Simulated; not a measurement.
**BH₃+ (doublet): one geometry, many settings at distance B1–H2 = 2.351 Å**

What do other methods and options give for BH₃+ (doublet) at this geometry, and how long do they take?

The runs use an electronic-structure code, Gaussian basis; the settings change from run to run.

16 further runs of the same task are left out: 12 that didn't finish, 4 set aside as unsound or not needed.

## (1) The geometry

The geometry derives from a PBE0/def2-TZVP stationary point (not a proven minimum). One bond is set to the value named and the two fragments are kept rigid.

4 atoms, charge 1, spin multiplicity 2.

Atoms are counted from 1 here; the program's logs count them from 0.

Bond lengths: B1–H3 1.174 Å, B1–H4 1.276 Å. Angles: H3–B1–H4 145.8°.

Geometry (Å):

```xyz
4

B     0.00000   -0.04407    0.13290
H     0.00000    1.27862   -1.81073
H     0.00000   -0.04407    1.30711
H     0.00000   -0.76185   -0.92185
```

## (2) HF/def2-mTZVP

in.yaml

```yaml
crystal:
  periodic: [false, false, false]
  atoms:
    - {symbol: B, position_ang: [0.000000, -0.044071, 0.132900]}
    - {symbol: H, position_ang: [0.000000, 1.278622, -1.810727]}
    - {symbol: H, position_ang: [0.000000, -0.044071, 1.307114]}
    - {symbol: H, position_ang: [0.000000, -0.761855, -0.921846]}
basis:
  gaussian: {orbitals: def2-mTZVP}
total_charge: 1
magnetization: {spin_polarized: true, initial_magnetization: 1}
hamiltonian: {xc: hf}
accuracy: high
output: {forces: true, orbitals: {seedname: orbitals}}
```

On the command line:

```
$ dft run in.yaml --threads 1 --pin off --events-out ev --progress --plain --max-ram 2393MiB
```

Log:

```text
Functional definition: HF
  name "HF"
  cite "Fock, Z. Phys. 61, 126 (1930) doi:10.1007/BF01340294"
  parent pbe
  exchange = exact_x
  correlation = 0
547 factors; integrals over basis functions are off by at most 3.5e-9 eV
mean field evaluation 1: about -704.6251 eV, gradient 7.9e0 eV
mean field evaluation 2: about -704.6230 eV, gradient 7.9e0 eV
mean field evaluation 4: about -706.0958 eV, gradient 1.8e0 eV
mean field evaluation 8: about -706.2180 eV, gradient 1.8e-3 eV
mean field -706.21796079 eV, -25.9530313673 hartree, gradient 9.0e-9 eV, S^2 0.753376; 0 other end points of the search recorded, 0 dependent functions left out
the calculation of the forces begins
reference -706.21796079 eV, -25.9530313673 hartree; 4, 3 occupied and 24, 25 virtual orbitals, 547 factors
Total energy: -706.21796079 eV, -25.9530313673 hartree
Atom 0 at     0.000000    -0.044071     0.132900 Å, force     0.000000    -3.345921    -1.691784 eV/Å
Atom 1 at     0.000000     1.278622    -1.810727 Å, force     0.000000     0.234449     0.136628 eV/Å
Atom 2 at     0.000000    -0.044071     1.307114 Å, force    -0.000000     1.175933    -0.251938 eV/Å
Atom 3 at     0.000000    -0.761855    -0.921846 Å, force    -0.000000     1.935538     1.807093 eV/Å
Dipole moment:     0.000000     0.023172     0.087940 e Å
```

Wall time 0.24 s (1 thread of Arm Neoverse V1, shared host).

From the report: ⟨S²⟩ of the determinant 0.753 (pure doublet: 0.75).

## (3) MP2 on ROHF/def2-TZVP

in.yaml

```yaml
crystal:
  periodic: [false, false, false]
  atoms:
    - {symbol: B, position_ang: [0.000000, -0.044071, 0.132900]}
    - {symbol: H, position_ang: [0.000000, 1.278622, -1.810727]}
    - {symbol: H, position_ang: [0.000000, -0.044071, 1.307114]}
    - {symbol: H, position_ang: [0.000000, -0.761855, -0.921846]}
basis:
  gaussian: {orbitals: def2-TZVP}
total_charge: 1
magnetization: {spin_polarized: false, initial_magnetization: 1}
correlation: {method: mp2, electrons: outside_noble_gas}
output: {forces: true}
```

The command is unchanged.

Log, cut to the lines that bear on the results:

```text
Functional definition: HF
  name "HF"
  cite "Fock, Z. Phys. 61, 126 (1930) doi:10.1007/BF01340294"
  parent pbe
[...]
340 factors; integrals over basis functions are off by at most 1.3e-3 eV
[...]
mean field -706.39261962 eV, -25.9594499610 hartree, gradient 4.3e-6 eV, S^2 0.750000; 0 other end points of the search recorded, 0 dependent functions left out
[...]
1 core orbitals not correlated: weight in the atoms' cores, before any rotation towards them, 1.000 or more for the frozen orbitals, at most 0.000 for the correlated occupied ones
reference -706.39261962 eV, -25.9594499610 hartree; 3, 2 occupied and 45, 46 virtual orbitals, 340 factors
second order -1.85847613 eV of doubles, -0.00459082 eV of singles
[...]
Total energy: -708.25568658 eV, -26.0279164087 hartree
Atom 0 at     0.000000    -0.044071     0.132900 Å, force     0.000000    -2.946248    -1.969998 eV/Å
Atom 1 at     0.000000     1.278622    -1.810727 Å, force    -0.000000     0.136917     0.305531 eV/Å
Atom 2 at     0.000000    -0.044071     1.307114 Å, force     0.000000     1.123151     0.090302 eV/Å
Atom 3 at     0.000000    -0.761855    -0.921846 Å, force    -0.000000     1.686180     1.574165 eV/Å
Dipole moment:    -0.000000     0.050269     0.037906 e Å
```

Run time: 0.3 s. Hardware: 1 thread of Arm Neoverse V1, shared host.

## (4) CCSDT(Q)/B/6-31G*

Changes to in.yaml since step 3:

```diff
@@ -8,6 +8,6 @@
 basis:
-  gaussian: {orbitals: def2-TZVP}
+  gaussian: {orbitals: "6-31G*"}
 total_charge: 1
 magnetization: {spin_polarized: false, initial_magnetization: 1}
-correlation: {method: mp2, electrons: outside_noble_gas}
-output: {forces: true}
+hamiltonian: {xc: {name: PBE0}}
+correlation: {method: ccsdt_q_b, electrons: outside_noble_gas}
```

Same command.

Log, cut to the lines that bear on the results:

```text
Functional definition: PBE0
  name "PBE0"
  cite "Adamo & Barone, J. Chem. Phys. 110, 6158 (1999) doi:10.1063/1.478522"
  cite "Perdew, Burke & Ernzerhof, Phys. Rev. Lett. 77, 3865 (1996) doi:10.1103/PhysRevLett.77.3865"
  parent pbe
[...]
385 factors; integrals over basis functions are off by at most 2.2e-7 eV
[...]
mean field -709.52435771 eV, -26.0745392130 hartree, gradient 4.6e-6 eV, S^2 0.750000; 0 other end points of the search recorded, 0 dependent functions left out
1 core orbitals not correlated: weight in the atoms' cores, before any rotation towards them, 1.000 or more for the frozen orbitals, at most 0.000 for the correlated occupied ones
reference -705.82537083 eV, -25.9386039524 hartree; 3, 2 occupied and 17, 18 virtual orbitals, 385 factors
second order -1.48488788 eV of doubles, -0.14331718 eV of singles
cycle   1  -1.92450731 eV  change   -3.0e-1 eV  update   4.7e-2
[...]
cycle  15  -2.10715542 eV  change   -2.8e-7 eV  update   3.5e-7
perturbative correction -0.00040590 eV, -0.0000149164 hartree
Total energy: -707.93293214 eV, -26.0160554021 hartree
```

Wall time 1.9 s (1 thread of Arm Neoverse V1, shared host).

From the report: correlation -2.1076 eV; T1 0.044; largest double amplitude 0.06. The orbitals are Kohn-Sham ones, so correlation energy and T1 don't compare with those on Hartree-Fock orbitals.

## (5) BCCD on ROHF/cc-pVDZ

Changes to in.yaml since step 4:

```diff
@@ -8,6 +8,7 @@
 basis:
-  gaussian: {orbitals: "6-31G*"}
+  gaussian: {orbitals: cc-pVDZ}
 total_charge: 1
 magnetization: {spin_polarized: false, initial_magnetization: 1}
-hamiltonian: {xc: {name: PBE0}}
-correlation: {method: ccsdt_q_b, electrons: outside_noble_gas}
+correlation: {method: bccd, electrons: valence}
+scf: {omitted_lower_state_checks: [cluster_reference]}
+output: {forces: true}
```

The command is unchanged.

Log, cut to the lines that bear on the results:

```text
Functional definition: HF
  name "HF"
  cite "Fock, Z. Phys. 61, 126 (1930) doi:10.1007/BF01340294"
  parent pbe
[...]
261 factors; integrals over basis functions are off by at most 1.4e-3 eV
[...]
mean field -706.18208778 eV, -25.9517130583 hartree, gradient 8.4e-7 eV, S^2 0.750000; 0 other end points of the search recorded, 0 dependent functions left out
1 core orbitals not correlated: weight in the atoms' cores, before any rotation towards them, 1.000 or more for the frozen orbitals, at most 0.000 for the correlated occupied ones
reference -706.18208778 eV, -25.9517130583 hartree; 3, 2 occupied and 25, 26 virtual orbitals, 261 factors
second order -1.59892863 eV of doubles, -0.00447699 eV of singles
cycle   1  -1.97606286 eV  change   -3.7e-1 eV  update   4.5e-2
[...]
cycle  12  -2.13540273 eV  change    2.4e-6 eV  update   2.5e-6
[...]
Total energy: -708.31749050 eV, -26.0301876612 hartree
Atom 0 at     0.000000    -0.044071     0.132900 Å, force    -0.000000    -2.657954    -2.121415 eV/Å
Atom 1 at     0.000000     1.278622    -1.810727 Å, force    -0.000000     0.106605     0.307490 eV/Å
Atom 2 at     0.000000    -0.044071     1.307114 Å, force    -0.000000     1.091344     0.598546 eV/Å
Atom 3 at     0.000000    -0.761855    -0.921846 Å, force     0.000000     1.460005     1.215379 eV/Å
Dipole moment:     0.000000     0.040142     0.045793 e Å
Checks for a lower state left out: cluster_reference
```

It took 0.78 s on 1 thread of Arm Neoverse V1, shared host.

From the report: correlation -2.1354 eV; largest double amplitude 0.06.

## (6) MP2 on ROHF/def2-SVPD

Changes to in.yaml since step 5:

```diff
@@ -8,7 +8,7 @@
 basis:
-  gaussian: {orbitals: cc-pVDZ}
+  gaussian: {orbitals: def2-SVPD}
 total_charge: 1
 magnetization: {spin_polarized: false, initial_magnetization: 1}
-correlation: {method: bccd, electrons: valence}
-scf: {omitted_lower_state_checks: [cluster_reference]}
+correlation: {method: mp2, electrons: all}
+accuracy: high
 output: {forces: true}
```

The command is unchanged.

Log, cut to the lines that bear on the results:

```text
Functional definition: HF
  name "HF"
  cite "Fock, Z. Phys. 61, 126 (1930) doi:10.1007/BF01340294"
  parent pbe
[...]
877 factors; integrals over basis functions are off by at most 3.3e-9 eV
[...]
mean field -705.57248713 eV, -25.9293106477 hartree, gradient 2.0e-8 eV, S^2 0.750000; 0 other end points of the search recorded, 0 dependent functions left out
[...]
reference -705.57248713 eV, -25.9293106477 hartree; 4, 3 occupied and 40, 41 virtual orbitals, 877 factors
second order -1.72530830 eV of doubles, -0.00460892 eV of singles
[...]
Total energy: -707.30240434 eV, -25.9928839329 hartree
Atom 0 at     0.000000    -0.044071     0.132900 Å, force    -0.000000    -2.872275    -2.068857 eV/Å
Atom 1 at     0.000000     1.278622    -1.810727 Å, force     0.000000     0.162774     0.255387 eV/Å
Atom 2 at     0.000000    -0.044071     1.307114 Å, force     0.000000     1.110576     0.369334 eV/Å
Atom 3 at     0.000000    -0.761855    -0.921846 Å, force     0.000000     1.598925     1.444136 eV/Å
Dipole moment:    -0.000000     0.056253     0.026781 e Å
```

Run time: 0.72 s. Hardware: 1 thread of Arm Neoverse V1, shared host.

## (7) CASCI(1,9)/6-31G*

Changes to in.yaml since step 6:

```diff
@@ -8,7 +8,5 @@
 basis:
-  gaussian: {orbitals: def2-SVPD}
+  gaussian: {orbitals: "6-31G*"}
 total_charge: 1
 magnetization: {spin_polarized: false, initial_magnetization: 1}
-correlation: {method: mp2, electrons: all}
-accuracy: high
-output: {forces: true}
+correlation: {active_space: {window: {electrons: 1, orbitals: 9}, fixed_orbitals: true}}
```

Launched as before.

Log:

```text
Functional definition: HF
  name "HF"
  cite "Fock, Z. Phys. 61, 126 (1930) doi:10.1007/BF01340294"
  parent pbe
  exchange = exact_x
  correlation = 0
236 factors; integrals over basis functions are off by at most 7.1e-4 eV
mean field evaluation 1: about -704.6890 eV, gradient 9.0e0 eV
mean field evaluation 2: about -704.6886 eV, gradient 9.0e0 eV
mean field evaluation 4: about -706.0649 eV, gradient 1.2e0 eV
mean field evaluation 8: about -706.0785 eV, gradient 9.0e-4 eV
mean field -706.07854156 eV, -25.9479078049 hartree, gradient 2.8e-6 eV, S^2 0.750000; 0 other end points of the search recorded, 0 dependent functions left out
reference -706.07854156 eV, -25.9479078049 hartree; 4, 3 occupied and 17, 18 virtual orbitals, 236 factors
state -706.07854156 eV, -25.9479078049 hartree
Total energy: -706.07854156 eV, -25.9479078049 hartree
```

It took 0.09 s on 1 thread of Arm Neoverse V1, shared host.

From the report: 7 determinants; active occupations 1.00, 0.00, 0.00, 0.00, 0.00, 0.00, 0.00, 0.00, 0.00. With so small a space the active step adds no correlation: the energy is the mean field's.

## (8) CISDT/def2-mTZVP

Changes to in.yaml since step 7:

```diff
@@ -8,5 +8,5 @@
 basis:
-  gaussian: {orbitals: "6-31G*"}
+  gaussian: {orbitals: def2-mTZVP}
 total_charge: 1
 magnetization: {spin_polarized: false, initial_magnetization: 1}
-correlation: {active_space: {window: {electrons: 1, orbitals: 9}, fixed_orbitals: true}}
+correlation: {active_space: {ras: {orbitals: [2, 1, 24], electrons: 5, max_holes: 3, max_particles: 3}, fixed_orbitals: true}}
```

Launched as before.

Log:

```text
Functional definition: HF
  name "HF"
  cite "Fock, Z. Phys. 61, 126 (1930) doi:10.1007/BF01340294"
  parent pbe
  exchange = exact_x
  correlation = 0
284 factors; integrals over basis functions are off by at most 1.1e-3 eV
mean field evaluation 1: about -704.4614 eV, gradient 9.7e0 eV
mean field evaluation 2: about -704.4593 eV, gradient 9.7e0 eV
mean field evaluation 4: about -706.1516 eV, gradient 1.9e0 eV
mean field evaluation 8: about -706.2075 eV, gradient 3.2e-3 eV
mean field -706.20754848 eV, -25.9526487220 hartree, gradient 4.8e-6 eV, S^2 0.750000; 0 other end points of the search recorded, 0 dependent functions left out
reference -706.20754848 eV, -25.9526487220 hartree; 4, 3 occupied and 24, 25 virtual orbitals, 284 factors
state -708.05496100 eV, -26.0205398797 hartree
Total energy: -708.05496100 eV, -26.0205398797 hartree
```

It took 0.66 s on 1 thread of Arm Neoverse V1, shared host.

From the report: 52,046 determinants.

## (9) BCCD/def2-TZVP

Changes to in.yaml since step 8:

```diff
@@ -8,5 +8,7 @@
 basis:
-  gaussian: {orbitals: def2-mTZVP}
+  gaussian: {orbitals: def2-TZVP}
 total_charge: 1
 magnetization: {spin_polarized: false, initial_magnetization: 1}
-correlation: {active_space: {ras: {orbitals: [2, 1, 24], electrons: 5, max_holes: 3, max_particles: 3}, fixed_orbitals: true}}
+hamiltonian: {xc: {name: r2SCAN}}
+correlation: {method: bccd, electrons: outside_noble_gas}
+scf: {omitted_lower_state_checks: [cluster_reference]}
```

Launched as before.

Log, cut to the lines that bear on the results:

```text
Functional definition: r2SCAN
  name "r2SCAN"
  cite "Furness, Kaplan, Ning, Perdew & Sun, J. Phys. Chem. Lett. 11, 8208 (2020) doi:10.1021/acs.jpclett.0c02405"
  cite "Furness, Kaplan, Ning, Perdew & Sun, J. Phys. Chem. Lett. 11, 9248 (2020) doi:10.1021/acs.jpclett.0c03077"
  parent r2scan
[...]
340 factors; integrals over basis functions are off by at most 1.3e-3 eV
[...]
mean field -710.32345967 eV, -26.1039056685 hartree, gradient 5.1e-6 eV, S^2 0.750000; 1 other end points of the search recorded, 0 dependent functions left out
1 core orbitals not correlated: weight in the atoms' cores, before any rotation towards them, 1.000 or more for the frozen orbitals, at most 0.000 for the correlated occupied ones
reference -706.05222840 eV, -25.9469408143 hartree; 3, 2 occupied and 45, 46 virtual orbitals, 340 factors
second order -1.99693940 eV of doubles, -0.19603451 eV of singles
cycle   1  -2.56336664 eV  change   -3.7e-1 eV  update   4.8e-2
[...]
cycle  12  -2.70918782 eV  change    3.2e-6 eV  update   2.7e-6
Total energy: -708.76141622 eV, -26.0465016305 hartree
Checks for a lower state left out: cluster_reference
```

Run time: 1.9 s. Hardware: 1 thread of Arm Neoverse V1, shared host.

From the report: correlation -2.7092 eV; largest double amplitude 0.05.

## (10) CCSDT(Q) on UHF/cc-pVDZ

in.yaml

```yaml
crystal:
  periodic: [false, false, false]
  atoms:
    - {symbol: B, position_ang: [0.000000, -0.044071, 0.132900]}
    - {symbol: H, position_ang: [0.000000, 1.278622, -1.810727]}
    - {symbol: H, position_ang: [0.000000, -0.044071, 1.307114]}
    - {symbol: H, position_ang: [0.000000, -0.761855, -0.921846]}
basis:
  gaussian: {orbitals: cc-pVDZ, point_charges: [{charge: -1.00, position_ang: [4.492, 0.237, 0.371]}]}
total_charge: 1
magnetization: {spin_polarized: true, initial_magnetization: 1}
correlation: {method: ccsdt_q, electrons: outside_noble_gas}
output: {forces: true}
```

Same command.

Log, cut to the lines that bear on the results:

```text
Functional definition: HF
  name "HF"
  cite "Fock, Z. Phys. 61, 126 (1930) doi:10.1007/BF01340294"
  parent pbe
[...]
508 factors; integrals over basis functions are off by at most 1.5e-7 eV
[...]
mean field -709.37163892 eV, -26.0689269011 hartree, gradient 1.4e-6 eV, S^2 0.753691; 0 other end points of the search recorded, 0 dependent functions left out
1 core orbitals not correlated: weight in the atoms' cores, before any rotation towards them, 1.000 or more for the frozen orbitals, at most 0.000 for the correlated occupied ones
reference -709.37163892 eV, -26.0689269011 hartree; 3, 2 occupied and 25, 26 virtual orbitals, 508 factors
second order -1.59193867 eV of doubles, -0.00000000 eV of singles
cycle   1  -1.95715673 eV  change   -3.7e-1 eV  update   4.5e-2
[...]
cycle  16  -2.15052200 eV  change   -7.1e-8 eV  update   3.3e-7
perturbative correction -0.00047926 eV, -0.0000176126 hartree
[...]
Total energy: -711.52264019 eV, -26.1479747395 hartree
Atom 0 at     0.000000    -0.044071     0.132900 Å, force     0.753180    -2.640988    -2.035083 eV/Å
Atom 1 at     0.000000     1.278622    -1.810727 Å, force     0.028227     0.102299     0.288724 eV/Å
Atom 2 at     0.000000    -0.044071     1.307114 Å, force    -0.044071     1.084188     0.592890 eV/Å
Atom 3 at     0.000000    -0.761855    -0.921846 Å, force    -0.035399     1.484454     1.206097 eV/Å
Dipole moment:     0.059535     0.034902     0.067763 e Å
```

It took 12 s on 1 thread of Arm Neoverse V1, shared host; peak memory 0.26 GiB.

From the report: ⟨S²⟩ of the determinant 0.754 (pure doublet: 0.75); correlation -2.1510 eV; T1 0.013; largest double amplitude 0.06.

## (11) All runs side by side

Where basis and cores are those of an earlier FCI/cc-pVDZ run (-708.3522 eV), and the state is the same kind, the miss against it is given.

```
                                          level         correlated  functions  energy (eV)  from FCI (meV)    time
                                  HF/def2-mTZVP                            28    -706.2180                  0.24 s
                          MP2 on ROHF/def2-TZVP  outside noble gas         49    -708.2557                   0.3 s
           CCSDT(Q)/B/6-31G* (on PBE0 orbitals)  outside noble gas         21    -707.9329                   1.9 s
                           BCCD on ROHF/cc-pVDZ            valence         29    -708.3175            34.7  0.78 s
                          MP2 on ROHF/def2-SVPD                all         44    -707.3024                  0.72 s
                              CASCI(1,9)/6-31G*                            21    -706.0785                  0.09 s
                               CISDT/def2-mTZVP  outside noble gas         28    -708.0550                  0.66 s
            BCCD/def2-TZVP (on r2SCAN orbitals)  outside noble gas         49    -708.7614                   1.9 s
CCSDT(Q) on UHF/cc-pVDZ (beside a point charge)  outside noble gas         29    -711.5226                    12 s
```

## (12) Outcome

```
quantity                                                  value
    runs                                                      9
quickest                              CASCI(1,9)/6-31G*, 0.09 s
 slowest  CCSDT(Q) on UHF/cc-pVDZ (beside a point charge), 12 s
```

**Reading.** Total energies in different bases, with other cores or another treatment of relativity can't be set against each other. CCSDT(Q) on UHF/cc-pVDZ (beside a point charge) took 128 times as long as CASCI(1,9)/6-31G*; the jobs differ in more than the method.
